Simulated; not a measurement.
In DFT-LDA with PAW potentials, Tl in the hcp (Mg type) structure (P6_3/mmc) relaxes to a = 3.389 Å, c = 5.478 Å. Tl has 12 nearest neighbours from 3.37 Å (anticuboctahedral).

Electronic character: metallic (no gap).

Measured, for comparison: V (Å³/atom) 27.99 [static lattice; 0 K; as given in K. Lejaeghere, V. Van Speybroeck, G. Van Oost et al., Critical reviews in solid state and materials sciences (2013), arXiv:1204.2733] against 27.25. The calculation is for a static lattice.

Symmetry was held in the LDA relaxation. Axis ratios of metals converge slowly with the k-mesh, so a and c are less sure than the volume. Scalar-relativistic: spin–orbit coupling is off unless named, which matters more the heavier the elements.

Potentials: the earlier of the program's two PAW sets. The files were generated under PBE; for other functionals the program regenerates the frozen cores, and for LDA and PBEsol the local potential too.
